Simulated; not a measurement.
According to DFT-r²SCAN with PAW potentials, TiNi₃ in the hexagonal phase (P6_3/mmc; Ti on 2c, Ti on 2a, Ni on 6g, Ni on 6h) relaxes to a = 5.052 Å, c = 8.239 Å. Ni on 6g has 12 nearest neighbours from 2.51 Å (cuboctahedral); Ni on 6h has 12 nearest neighbours from 2.44 Å (anticuboctahedral). Its formation energy from the elements is -0.47 eV/atom, with no fitted shifts.

Electronic character: metallic (no gap).

The bulk modulus is 213 GPa. The relaxed-ion elastic constants in GPa are C11 = 367, C12 = 147, C13 = 123, C33 = 398, C44 = 91.5. The elastic constants imply a Debye temperature near 533 K. Bader charges are Ti +1.46 to +1.48, Ni -0.50 to -0.48 e.

Measured, for comparison: ΔH_f (eV/atom) -0.44 [room temperature; 298 K; as given in Amanda Wang, Ryan Kingsbury, Matthew McDermott et al., Scientific Reports (2021), doi:10.1038/s41598-021-94550-5] against -0.47. The calculation is for a static lattice.

The first step of the workflow began from a Materials Project structure, measured or hypothetical; the Crystallography Open Database files this formula in space group No. 194, but the cells were not matched. Whether it is the stable phase at ambient conditions was not checked. The r²SCAN relaxation kept the symmetry of its start; its stability against distortions is not shown here. The run is not spin-polarised. As this level gives no gap, shear constants depend on the k-mesh and smearing (Fermi–Dirac, 0.1 eV here). Axis ratios of metals converge slowly with the k-mesh, so a and c are less sure than the volume. The references are the lowest solids computed at this level, not always the standard phases.

Potentials: the later of the program's two PAW sets.
